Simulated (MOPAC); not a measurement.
Input for MOPAC: AM1 on BH, a point of a bond scan (R = 3.329 Å).

```
AM1 1SCF PRECISE CHARGE=0 THREADS=1
BH

B     -0.00000000 1    -0.00000000 1    -0.20550988 1
H      0.00000000 1     0.00000000 1     3.12375018 1
```

Output:

```
*******************************************************************************
 **                                                                           **
 **                              MOPAC v23.2.5                                **
 **                                                                           **
 *******************************************************************************
 ** MOPAC's Digital Object Identifier: https://doi.org/10.5281/zenodo.6511958 **
 **                                                                           **
 ** Please cite the open-source release paper for use of this MOPAC version:  **
 ** J. E. Moussa and J. J. P. Stewart (2026)                                  **
 ** MOPAC: An open-source semiempirical molecular orbital program             **
 ** J. Open Source Softw., 11(119), 8025, https://doi.org/10.21105/joss.08025 **
 *******************************************************************************

                              AM1 CALCULATION RESULTS

 *******************************************************************************
 *  AM1        - The AM1 Hamiltonian to be used
 *
 *
 *
 *                 CHARGE ON SYSTEM = 0
 *
 *
 *
 *  PRECISE    - TIGHTER CRITERIA TO BE USED
 *  1SCF       - DO 1 SCF AND THEN STOP
 *  THREADS=1  - MULTI-THREADING NOT USED
 *  T=         - A TIME OF 172800.0 SECONDS REQUESTED
 *  DUMP=N     - RESTART FILE WRITTEN EVERY 7200.0 SECONDS REQUESTED
 *******************************************************************************
AM1 1SCF PRECISE CHARGE=0 THREADS=1
 BH

   ATOM   CHEMICAL          X               Y               Z
  NUMBER   SYMBOL      (ANGSTROMS)     (ANGSTROMS)     (ANGSTROMS)

     1       B         -0.00000000  *  -0.00000000  *  -0.20550988  *
     2       H          0.00000000  *   0.00000000  *   3.12375018  *



          CARTESIAN COORDINATES

    NO.       ATOM           X           Y           Z

     1         B         -0.0000     -0.0000     -0.2055
     2         H          0.0000      0.0000      3.1238

  H: (AM1): M.J.S. DEWAR ET AL, J. AM. CHEM. SOC. 107 3902-3909 (1985)
  B: (AM1): M.J.S. DEWAR ET AL, ORGANOMETALLICS, 7, 513-521 (1988)

           Empirical Formula: H B  =     2 atoms



      MOLECULAR POINT GROUP   :   C*v


      RHF CALCULATION, NO. OF DOUBLY OCCUPIED LEVELS = 2


 -------------------------------------------------------------------------------
 AM1 1SCF PRECISE CHARGE=0 THREADS=1
 BH



     1SCF WAS SPECIFIED, SO BFGS WAS NOT USED
     SCF FIELD WAS ACHIEVED


                              AM1 CALCULATION
                                                       MOPAC v23.2.5 Linux




          FINAL HEAT OF FORMATION =        231.66001 KCAL/MOL =     969.26548 KJ/MOL


          COSMO AREA              =         70.38 SQUARE ANGSTROMS
          COSMO VOLUME            =         47.44 CUBIC ANGSTROMS

          IONIZATION POTENTIAL    =          4.616070 EV
          HOMO LUMO ENERGIES (EV) =         -4.616 -0.058
          NO. OF FILLED LEVELS    =          2
          MOLECULAR WEIGHT        =         11.8179         POINT GROUP:  C*v

          MOLECULAR DIMENSIONS (Angstroms)

            Atom       Atom       Distance
            H     2    B     1     3.32926
            H     2    B     1     0.00000
            B     1    H     2     0.00000


          SCF CALCULATIONS        =          1





   ATOM   CHEMICAL          X               Y               Z
  NUMBER   SYMBOL      (ANGSTROMS)     (ANGSTROMS)     (ANGSTROMS)

     1       B         -0.00000000  *  -0.00000000  *  -0.20550988  *
     2       H          0.00000000  *   0.00000000  *   3.12375018  *

                             CARTESIAN COORDINATES

   1    B       -0.000000000    -0.000000000    -0.205509880
   2    H        0.000000000     0.000000000     3.123750180


           Empirical Formula: H B  =     2 atoms



      MOLECULAR POINT GROUP   :   C*v


                  EIGENVALUES
 -17.87567  -4.61607  -0.05791   0.23335   0.23335


              NET ATOMIC CHARGES AND DIPOLE CONTRIBUTIONS

  ATOM NO.   TYPE          CHARGE      No. of ELECS.   s-Pop       p-Pop
    1          B           0.568126        2.4319     1.99796     0.43391
    2          H          -0.568126        1.5681     1.56813
 DIPOLE           X         Y         Z       TOTAL
 POINT-CHG.     0.000     0.000    -9.085     9.085
 HYBRID        -0.000     0.000     0.261     0.261
 SUM           -0.000     0.000    -8.824     8.824


          ATOMIC ORBITAL ELECTRON POPULATIONS

     Atom    s        px        py        pz
    1  B   1.99796   0.00000   0.00000   0.43391
    2  H   1.56813

 **********************
 *                    *
 * JOB ENDED NORMALLY *
 *                    *
 **********************




 == MOPAC DONE ==
```

The run finished.

Cost: about 0.010 core-seconds (a rough figure).
